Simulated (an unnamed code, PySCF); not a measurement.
Species: AlCl₃, charge 0, singlet. AlCl3 (SMILES [Cl][Al]([Cl])[Cl]).
B3LYP-D3(BJ)/def2-TZVP minimum from the unnamed code:
```
Al
Cl 1 2.0764
Cl 1 2.0764 2 120.00
Cl 1 2.0764 2 120.00 3 -180.00
```

Total energies in hartree (unnamed code). UHF or UKS for unpaired electrons; spin-orbit terms are left out. Cores are frozen in correlated methods. No relativity. For partners of very few electrons the exact lower level stands in for a higher one.

```csv
species,HF/cc-pV(T+d)Z,CCSD(T)/cc-pV(T+d)Z,HF/cc-pV(Q+d)Z,CCSD(T)/cc-pV(Q+d)Z,CCSD(T)/cc-pV(D+d)Z,CCSDT(Q)/cc-pV(D+d)Z
1: AlCl3 (SMILES [Cl][Al]([Cl])[Cl]),-1620.72367,-1621.42721,-1620.73709,-1621.50738,-1621.17780,-1621.17984
2: Al (doublet),-241.87908,-241.93131,-241.88044,-241.93374,-241.92191,-241.92229
3: Cl (doublet),-459.48556,-459.67356,-459.48916,-459.69449,-459.60403,-459.60445
```

Task: Work out the enthalpy of formation at 298 K (by atomisation, with ideal-gas terms from PySCF's Hessian at B3LYP-D3(BJ)/def2-TZVP and the atoms' measured values of the G2/97 table; no spin-orbit terms) in kJ/mol: take Hartree-Fock from cc-pV(Q+d)Z, extrapolate the CCSD(T) correlation energy as X^-3 (X = 3, 4), and add CCSDT(Q) - CCSD(T) in cc-pV(D+d)Z. The further terms named in the bracket sum to +0.26543 hartree. 1 hartree = 2625.5 kJ/mol.

Result: 
Species 1: correlation (64·(-0.77029) - 27·(-0.70354))/37 = -0.81900; step -0.00204; E1 = -1620.73709 + (-0.81900) + (-0.00204) = -1621.55813
Species 2: correlation (64·(-0.05330) - 27·(-0.05223))/37 = -0.05408; step -0.00038; E2 = -241.88044 + (-0.05408) + (-0.00038) = -241.93490
Species 3: correlation (64·(-0.20533) - 27·(-0.18800))/37 = -0.21798; step -0.00042; E3 = -459.48916 + (-0.21798) + (-0.00042) = -459.70756
+1·E1 -1·E2 -3·E3 +0.26543 = -0.23512 hartree = -617.3 kJ/mol. Measured: -139.7 kcal/mol, -584.5 kJ/mol (G2/97 table in ASE (Curtiss et al.)); atomic spin-orbit terms, which the calculations lack, would raise the computed values. The composite differs from it by -32.8 kJ/mol; core, relativistic and spin-orbit terms are not in it. AlCl₃ is a rigid, closed-shell molecule with one conformer, so another conformer can't explain the gap. Part of it may come from the table's values for the atoms or the molecule, which were not checked at their source.
